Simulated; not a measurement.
System: hcp Ru. Method: PBEsol (plane waves, PAW).

Settings: plane-wave cutoff 520 eV, 30×30×16 k mesh (along the axes of the cell as run), Fermi–Dirac smearing 0.061 eV (set by the program), no spin polarisation, scalar-relativistic PAW data made under PBE.

Cell (measured lattice):

```
Ru
1.0
    2.70580     0.00000     0.00000
   -1.35290     2.34329     0.00000
    0.00000     0.00000     4.28160
Ru
2
Direct
  0.66667   0.33333   0.75000
  0.33333   0.66667   0.25000
```

**Question.** What does this level give for the elastic constant C66, elastic constant C44, Voigt–Reuss–Hill bulk modulus, elastic constant C11, elastic constant C12, elastic constant C13 and elastic constant C33?

**Answer.** 
* **elastic constant C66**: 202 GPa
* **elastic constant C44**: 194 GPa
* **Voigt–Reuss–Hill bulk modulus**: 316 GPa
* **elastic constant C11**: 586 GPa
* **elastic constant C12**: 182 GPa
* **elastic constant C13**: 165 GPa
* **elastic constant C33**: 651 GPa

Measured, for comparison: elastic constant C44 181 GPa, elastic constant C11 563 GPa, elastic constant C12 188 GPa, elastic constant C13 168 GPa, elastic constant C33 624 GPa (temperature not stated, no zero-point or thermal correction; as tabulated in Mehl and Papaconstantopoulos (1996), arXiv:mtrl-th/9602003). Computed (rounded) less measured: elastic constant C44 +7 %, elastic constant C11 +4 %, elastic constant C12 -3 %, elastic constant C13 -2 %, elastic constant C33 +4 %. The cell was held at the measured lattice, so these differences don't include the stiffening that a static lattice gains by shrinking to its own size.

Note: the cell isn't this level's own, so it is under tension (5.7 GPa in the plane, 7.4 GPa along c): this level would prefer a smaller cell, which is as a rule stiffer.

Elastic constants are with the ions relaxed.

The computed numbers hold no vibrational or temperature effects.

Computing time: roughly 70 core-minutes.
